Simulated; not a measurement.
# AlN₂H (quintet): correlated methods under varied settings

What do other methods and options give for AlN₂H (quintet) at this geometry, and how long do they take?

Computed with an electronic-structure code, Gaussian basis. Level: the settings change from run to run.

26 further runs of the same task are left out: 6 for a known fault of the program, 12 that didn't finish, 8 set aside as unsound or not needed.

**1. What is computed**

The geometry is a PBE0/def2-TZVP stationary point (not a proven minimum) of the parent state, kept for this charge and spin.

4 atoms, charge 0, spin multiplicity 5.

Atoms are counted from 1 here; the program's logs count them from 0.

Bond lengths: Al1–N2 1.879 Å, N2–N3 1.296 Å, N2–H4 1.026 Å. Angles: Al1–N2–N3 128.0°, Al1–N2–H4 118.8°, N3–N2–H4 113.2°.

Geometry (Å):

```
Al    0.00000   -0.07927    1.20347
N     0.00000    0.41342   -0.60966
N     0.00000   -0.36225   -1.64743
H     0.00000    1.41087   -0.85020
```

**2. MRCISD+Q(relaxed)(4,5)/STO-3G**

in.yaml reads:

```yaml
crystal:
  periodic: [false, false, false]
  atoms:
    - {symbol: Al, position_ang: [0.000000, -0.079269, 1.203465]}
    - {symbol: N, position_ang: [0.000000, 0.413422, -0.609656]}
    - {symbol: N, position_ang: [0.000000, -0.362251, -1.647435]}
    - {symbol: H, position_ang: [0.000000, 1.410865, -0.850200]}
basis:
  gaussian: {orbitals: STO-3G}
magnetization: {spin_polarized: false, initial_magnetization: 4}
hamiltonian: {pseudopotentials: {relativity: scalar}}
correlation: {method: fic_mrcisd_q_relaxed, electrons: valence, active_space: {window: {electrons: 4, orbitals: 5}, states: [{multiplicity: 5, weights: [0.5, 1, 1, 0.5]}], root: 3}}
```

Launch:

```sh
> dft run in.yaml --threads 1 --pin off --events-out ev --progress --plain --max-ram 2393MiB
```

What it wrote, shortened:

```text
Functional definition: HF
  name "HF"
  cite "Fock, Z. Phys. 61, 126 (1930) doi:10.1007/BF01340294"
  parent pbe
[...]
349 factors; integrals over basis functions are off by at most 2.9e-8 eV
[...]
mean field -9449.60791948 eV, -347.2666858664 hartree, gradient 2.4e-6 eV, S^2 6.000000; 6 other end points of the search recorded, 0 dependent functions left out
reference -9449.60791948 eV, -347.2666858664 hartree; 16, 12 occupied and 4, 8 virtual orbitals, 349 factors
state -9448.97952682 eV, -347.2435928623 hartree
state -9448.47300221 eV, -347.2249784261 hartree
state -9442.77112127 eV, -347.0154381664 hartree
state -9441.14333474 eV, -346.9556181150 hartree
contracted CI cycle   1: correlation 0.00000000 eV, 0.0000000000 hartree, residual 1.22e1 eV
contracted CI cycle   2: correlation -2.82621521 eV, -0.1038614933 hartree, residual 2.42e0 eV
contracted CI cycle   3: correlation -2.98468513 eV, -0.1096851555 hartree, residual 8.00e-1 eV
contracted CI cycle   4: correlation -3.00186412 eV, -0.1103164717 hartree, residual 2.53e-1 eV
contracted CI cycle   5: correlation -3.00405417 eV, -0.1103969544 hartree, residual 1.02e-1 eV
contracted CI cycle   6: correlation -3.00436564 eV, -0.1104084008 hartree, residual 3.33e-2 eV
contracted CI cycle   7: correlation -3.00439845 eV, -0.1104096065 hartree, residual 1.37e-2 eV
contracted CI cycle   8: correlation -3.00440450 eV, -0.1104098291 hartree, residual 6.48e-3 eV
[...]
contracted CI cycle   5: correlation -4.26108538 eV, -0.1565919994 hartree, residual 2.47e-1 eV
contracted CI cycle   6: correlation -4.26409594 eV, -0.1567026354 hartree, residual 1.38e-1 eV
contracted CI cycle   7: correlation -4.26384306 eV, -0.1566933422 hartree, residual 2.41e-1 eV
contracted CI cycle   8: correlation -4.26639280 eV, -0.1567870434 hartree, residual 1.82e-1 eV
contracted CI cycle   9: correlation -4.26851412 eV, -0.1568650007 hartree, residual 2.22e-1 eV
contracted CI cycle  10: correlation -4.27054752 eV, -0.1569397265 hartree, residual 1.11e-1 eV
contracted CI cycle  11: correlation -4.27097443 eV, -0.1569554152 hartree, residual 4.83e-2 eV
contracted CI cycle  12: correlation -4.27105460 eV, -0.1569583616 hartree, residual 2.07e-2 eV
contracted CI cycle  13: correlation -4.27107185 eV, -0.1569589955 hartree, residual 9.77e-3 eV
contracted CI cycle  14: correlation -4.27107552 eV, -0.1569591303 hartree, residual 4.64e-3 eV
contracted CI cycle  15: correlation -4.27107644 eV, -0.1569591640 hartree, residual 2.58e-3 eV
contracted CI cycle  16: correlation -4.27107673 eV, -0.1569591747 hartree, residual 1.66e-3 eV
contracted CI cycle  17: correlation -4.27107686 eV, -0.1569591797 hartree, residual 9.81e-4 eV
contracted CI cycle  18: correlation -4.27107689 eV, -0.1569591807 hartree, residual 5.81e-4 eV
contracted CI cycle  19: correlation -4.27107690 eV, -0.1569591812 hartree, residual 4.36e-4 eV
contracted CI cycle  20: correlation -4.27107690 eV, -0.1569591812 hartree, residual 2.21e-4 eV
state -9441.14333474 eV, -346.9556181150 hartree; corrected -9446.44006257 eV, -347.1502692723 hartree
Total energy: -9446.44006257 eV, -347.1502692723 hartree
Relativity: scalar
```

Wall time 8.5 s (1 thread of Intel Xeon at 2.50GHz, shared host).


**3. CASSCF(10,7)/STO-3G**

in.yaml reads:

```yaml
crystal:
  periodic: [false, false, false]
  atoms:
    - {symbol: Al, position_ang: [0.000000, -0.079269, 1.203465]}
    - {symbol: N, position_ang: [0.000000, 0.413422, -0.609656]}
    - {symbol: N, position_ang: [0.000000, -0.362251, -1.647435]}
    - {symbol: H, position_ang: [0.000000, 1.410865, -0.850200]}
basis:
  gaussian: {orbitals: STO-3G}
magnetization: {spin_polarized: false, initial_magnetization: 4}
correlation: {active_space: {window: {electrons: 10, orbitals: 7}}}
output: {forces: true}
```

The command is unchanged.

What it wrote, shortened:

```text
Functional definition: HF
  name "HF"
  cite "Fock, Z. Phys. 61, 126 (1930) doi:10.1007/BF01340294"
  parent pbe
[...]
247 factors; integrals over basis functions are off by at most 3.0e-5 eV
[...]
mean field -9439.30283034 eV, -346.8879808257 hartree, gradient 2.4e-6 eV, S^2 6.000000; 6 other end points of the search recorded, 0 dependent functions left out
reference -9439.30283034 eV, -346.8879808257 hartree; 16, 12 occupied and 4, 8 virtual orbitals, 247 factors
state -9439.34955982 eV, -346.8896981025 hartree
[...]
Total energy: -9439.34955982 eV, -346.8896981025 hartree
Atom 0 at     0.000000    -0.079269     1.203465 Å, force    -0.000000     0.467547    -2.218445 eV/Å
Atom 1 at     0.000000     0.413422    -0.609656 Å, force     0.000000     3.321964     8.043793 eV/Å
Atom 2 at     0.000000    -0.362251    -1.647435 Å, force    -0.000000    -3.978305    -5.441464 eV/Å
Atom 3 at     0.000000     1.410865    -0.850200 Å, force     0.000000     0.188794    -0.383884 eV/Å
Dipole moment:    -0.000000     0.165587     0.952196 e Å
```

Wall time 3.4 s (1 thread of Intel Xeon at 2.50GHz, shared host).

From the report: 35 determinants; active occupations 2.00, 2.00, 2.00, 1.00, 1.00, 1.00, 1.00.

**4. HF/cc-pVDZ**

in.yaml reads:

```yaml
crystal:
  periodic: [false, false, false]
  atoms:
    - {symbol: Al, position_ang: [0.000000, -0.079269, 1.203465]}
    - {symbol: N, position_ang: [0.000000, 0.413422, -0.609656]}
    - {symbol: N, position_ang: [0.000000, -0.362251, -1.647435]}
    - {symbol: H, position_ang: [0.000000, 1.410865, -0.850200]}
basis:
  gaussian: {orbitals: cc-pVDZ}
magnetization: {spin_polarized: true, initial_magnetization: 4}
hamiltonian: {xc: hf}
scf: {lower_state_search: light}
output: {forces: true, orbitals: {seedname: orbitals}}
```

Launched as before.

What it wrote, shortened:

```text
Functional definition: HF
  name "HF"
  cite "Fock, Z. Phys. 61, 126 (1930) doi:10.1007/BF01340294"
  parent pbe
[...]
498 factors; integrals over basis functions are off by at most 1.4e-3 eV
[...]
mean field -9558.93998541 eV, -351.2845651815 hartree, gradient 2.8e-5 eV, S^2 6.030976; 5 other end points of the search recorded, 0 dependent functions left out
[...]
reference -9558.93998541 eV, -351.2845651815 hartree; 16, 12 occupied and 35, 39 virtual orbitals, 498 factors
Total energy: -9558.93998541 eV, -351.2845651815 hartree
Atom 0 at     0.000000    -0.079269     1.203465 Å, force     0.000000     0.270459    -1.067631 eV/Å
Atom 1 at     0.000000     0.413422    -0.609656 Å, force     0.000000     1.323414     2.395898 eV/Å
Atom 2 at     0.000000    -0.362251    -1.647435 Å, force     0.000000    -0.917311    -1.355774 eV/Å
Atom 3 at     0.000000     1.410865    -0.850200 Å, force    -0.000000    -0.676562     0.027507 eV/Å
Dipole moment:     0.000000     0.278712     0.461935 e Å
```

Wall time 9.5 s (1 thread of Intel Xeon at 2.50GHz, shared host).

From the report: ⟨S²⟩ of the determinant 6.031 (pure quintet: 6.00).

**5. CCSD on UHF/STO-3G**

Edit in.yaml of step 4 so:

```diff
@@ -8,6 +8,5 @@
 basis:
-  gaussian: {orbitals: cc-pVDZ}
+  gaussian: {orbitals: STO-3G}
 magnetization: {spin_polarized: true, initial_magnetization: 4}
-hamiltonian: {xc: hf}
-scf: {lower_state_search: light}
-output: {forces: true, orbitals: {seedname: orbitals}}
+correlation: {method: ccsd, electrons: outside_noble_gas}
+scf: {lower_state_search: full}
```

Launched as before.

What it wrote, shortened:

```text
Functional definition: HF
  name "HF"
  cite "Fock, Z. Phys. 61, 126 (1930) doi:10.1007/BF01340294"
  parent pbe
[...]
247 factors; integrals over basis functions are off by at most 3.0e-5 eV
[...]
mean field -9439.40962960 eV, -346.8919056262 hartree, gradient 1.5e-6 eV, S^2 6.009162; 10 other end points of the search recorded, 0 dependent functions left out
determinant -9439.40962960 eV, -346.8919056262 hartree, with singles and doubles -9441.83813540 eV, -346.9811515680 hartree
determinant -9438.84006904 eV, -346.8709746616 hartree, with singles and doubles -9441.11930028 eV, -346.9547348649 hartree
7 core orbitals not correlated: weight in the atoms' cores, before any rotation towards them, 1.000 or more for the frozen orbitals, at most 0.000 for the correlated occupied ones
reference -9439.40962960 eV, -346.8919056262 hartree; 9, 5 occupied and 4, 8 virtual orbitals, 247 factors
second order -1.86426454 eV of doubles, -0.00000000 eV of singles
cycle   1  -2.42896627 eV  change   -4.6e-4 eV  update   1.5e-3
[...]
cycle   7  -2.43023569 eV  change   -3.2e-6 eV  update   5.3e-6
Total energy: -9441.83986530 eV, -346.9812151407 hartree
```

Wall time 4.8 s (1 thread of Intel Xeon at 2.50GHz, shared host).

From the report: ⟨S²⟩ of the determinant 6.009 (pure quintet: 6.00); correlation -2.4302 eV; T1 0.027; largest double amplitude 0.05.

**6. CCSD(T) on ROHF/cc-pVDZ**

in.yaml reads:

```yaml
crystal:
  periodic: [false, false, false]
  atoms:
    - {symbol: Al, position_ang: [0.000000, -0.079269, 1.203465]}
    - {symbol: N, position_ang: [0.000000, 0.413422, -0.609656]}
    - {symbol: N, position_ang: [0.000000, -0.362251, -1.647435]}
    - {symbol: H, position_ang: [0.000000, 1.410865, -0.850200]}
basis:
  gaussian: {orbitals: cc-pVDZ, fitting: {mean_field: def2-universal-jkfit}}
magnetization: {spin_polarized: false, initial_magnetization: 4}
correlation: {method: ccsd_t, electrons: valence}
accuracy: high
output: {forces: true}
```

The command is unchanged.

What it wrote, shortened:

```text
Functional definition: HF
  name "HF"
  cite "Fock, Z. Phys. 61, 126 (1930) doi:10.1007/BF01340294"
  parent pbe
[...]
300 factors; integrals over basis functions are off by at most 1.9e-1 eV
[...]
mean field -9558.63838826 eV, -351.2734816909 hartree, gradient 2.3e-8 eV, S^2 6.000000; 8 other end points of the search recorded, 0 dependent functions left out
[...]
determinant -9558.63838826 eV, -351.2734816909 hartree, with singles and doubles -9567.73400982 eV, -351.6077396177 hartree
determinant -9557.98141995 eV, -351.2493385508 hartree, with singles and doubles -9566.86967680 eV, -351.5759759653 hartree
determinant -9555.22119024 eV, -351.1479019799 hartree, with singles and doubles -9563.98845953 eV, -351.4700931835 hartree
7 core orbitals not correlated: weight in the atoms' cores, before any rotation towards them, 1.000 or more for the frozen orbitals, at most 0.000 for the correlated occupied ones
reference -9558.63838826 eV, -351.2734816909 hartree; 9, 5 occupied and 35, 39 virtual orbitals, 300 factors
second order -8.19255985 eV of doubles, -0.18048394 eV of singles
cycle   1  -9.09975630 eV  change   -4.1e-3 eV  update   5.3e-3
[...]
cycle  22  -9.10855889 eV  change  -2.4e-10 eV  update   1.0e-9
perturbative correction -0.29714384 eV, -0.0109198348 hartree
[...]
Total energy: -9568.04409099 eV, -351.6191348908 hartree
Atom 0 at     0.000000    -0.079269     1.203465 Å, force    -0.000000     0.091054    -0.157074 eV/Å
Atom 1 at     0.000000     0.413422    -0.609656 Å, force     0.000000     0.204823     1.403733 eV/Å
Atom 2 at     0.000000    -0.362251    -1.647435 Å, force    -0.000000    -0.690918    -1.101547 eV/Å
Atom 3 at     0.000000     1.410865    -0.850200 Å, force     0.000000     0.395041    -0.145112 eV/Å
Dipole moment:     0.000000     0.314586     0.253732 e Å
```

Wall time 46 s (1 thread of Intel Xeon at 2.50GHz, shared host).

From the report: correlation -9.4057 eV; T1 0.050; largest double amplitude 0.06.

**7. The runs in one table**

Where basis and cores are those of an earlier UCCSDT(Q)/cc-pVDZ run (-9568.1132 eV), and the state is the same kind, the miss against it is given.

```
                                                                       level         correlated  functions  energy (eV)  from UCCSDT(Q) (meV)   time
MRCISD+Q(relaxed)(4,5)/STO-3G (excited root 3 of an average, relativity set)            valence         20   -9446.4401                        8.5 s
                                                         CASSCF(10,7)/STO-3G                            20   -9439.3496                        3.4 s
                                                                  HF/cc-pVDZ                            51   -9558.9400                9173.3  9.5 s
                                                          CCSD on UHF/STO-3G  outside noble gas         20   -9441.8399                        4.8 s
                                                     CCSD(T) on ROHF/cc-pVDZ            valence         51   -9568.0441                  69.1   46 s
```

**8. Summary of results**

```
quantity                          value
    runs                              5
quickest     CASSCF(10,7)/STO-3G, 3.4 s
 slowest  CCSD(T) on ROHF/cc-pVDZ, 46 s
```

Total energies in different bases, with other cores or another treatment of relativity can't be set against each other. CCSD(T) on ROHF/cc-pVDZ took 13 times as long as CASSCF(10,7)/STO-3G; the jobs differ in more than the method. Hartree-Fock, CASSCF and CASCI lack dynamic correlation by design.
